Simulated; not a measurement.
CoSi in space group P2_13 (No. 198; Co on 4a, Si on 4a), DFT-PBE with PAW potentials, all energies at zero smearing, with the estimated change up to a 700 eV cutoff added, with one set of potentials and settings (totals compare only within such a set). Cell of 8 atoms (4 Co, 4 Si): -23052.723 eV.

```csv
element,reference phase,E (eV/atom)
Co,"P6_3/mmc, 2 atoms in the cell, spin-polarised",-5126.1613
Si,"Fd-3m, 2 atoms in the cell",-635.8114
```

Formation energy per atom, worked out: (-23052.723 − 4×(-5126.1613) − 4×(-635.8114))/8 = -0.604 eV/atom (-58 kJ per mol of atoms), at 0 K, without zero-point energy or fitted corrections.

Measured, for comparison: ΔH_f (eV/atom) -0.51 [room temperature; 298 K; as given in Amanda Wang, Ryan Kingsbury, Matthew McDermott et al., Scientific Reports (2021), doi:10.1038/s41598-021-94550-5] against -0.60. The calculation is for a static lattice.

The cell was relaxed with PBE under the symmetry of its start. The run is not spin-polarised. The references are the lowest solids computed at this level, not always the standard phases.

Potentials: the earlier of the program's two PAW sets.
